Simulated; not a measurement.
Chalcopyrite AgAlSe2 was calculated with r²SCAN-D4 (plane waves, PAW).

Settings: plane-wave cutoff 560 eV, 8×8×8 k mesh, Fermi–Dirac smearing 0.01 eV, no spin polarisation, scalar-relativistic PAW data made under PBE.

Shape and atoms are relaxed at each volume.

The direct gap at Γ against volume; x = 100 ln(V/24.311 Å³). One gap is withheld.

```
V (Å³/atom)      x  gap (eV)
-----------  -----  --------
23.338       -4.08         ?
23.824       -2.02     1.890
24.311        0.00     1.824
24.797        1.98     1.763
25.283        3.92     1.705
```

Question: Fit a straight line to the rows shown, give the volume deformation potential and predict the withheld gap.

Answer: Means of the 4 rows: x̄ = 0.970, ȳ = 1.7955 eV. Σ(x − x̄)(y − ȳ) = -0.6100 and Σ(x − x̄)² = 19.604, so the slope is -0.0311 eV per unit of x, and dE_g/d ln V = -3.1 eV. At x = -4.08: 1.7955 + (-0.0311) × (-4.08 − (0.970)) = 1.953 eV. The run gives 1.959 eV, 0.006 eV above the line, as the curve bends the same way over all rows.

Measured, for comparison: band gap 2.55 eV (temperature not stated, no zero-point or thermal correction, direct or pseudo-direct at Γ; as tabulated in Ghosh et al. (2024), arXiv:2401.16805).

Spin–orbit coupling is not included.

Note: the bulk modulus comes from volumes at which shape and atoms were relaxed.
